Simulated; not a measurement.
**Question.** Ta (bcc (W type), Im-3m) is relaxed with plane-wave PAW PBE+D3(BJ). What lattice parameters of the conventional cell result?

**Answer.** a = 3.286 Å.

Measured, for comparison: a (Å) 3.299 [static lattice; 0 K; as given in Daniel Mejia-Rodriguez, S. B. Trickey, Physical review. B. (2018), arXiv:1807.09216] against 3.286. The calculation is for a static lattice.

Symmetry was held in the PBE+D3(BJ) relaxation. The run is not spin-polarised. The pairwise dispersion correction was not fitted to metals. Spin–orbit coupling is left out wherever it is not named.

Potentials: the later of the program's two PAW sets.
